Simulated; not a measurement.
Chalcopyrite AgGaSe2

All values below come from r²SCANh (PAW).

Settings: plane-wave cutoff 520 eV, 6×6×6 k mesh, Fermi–Dirac smearing 0.01 eV, no spin polarisation, scalar-relativistic PAW data made under PBE.

Cell: measured lattice: a = 5.992 Å, b = 5.992 Å, c = 10.883 Å, α = 90.00°, β = 90.00°, γ = 90.00°.

```yaml
band_gap: 1.59 eV (on the SCF k mesh)
```

Measured, for comparison: band gap 1.83 eV (temperature not stated, not corrected to a static lattice, direct or pseudo-direct at Γ; as tabulated in Ghosh et al. (2024), arXiv:2401.16805).

Note: cell and atoms aren't relaxed at this level (largest force component 0.29 eV/Å, pressure 1.2 GPa).

Spin–orbit coupling is not included.

Static lattice: no zero-point or thermal effects.
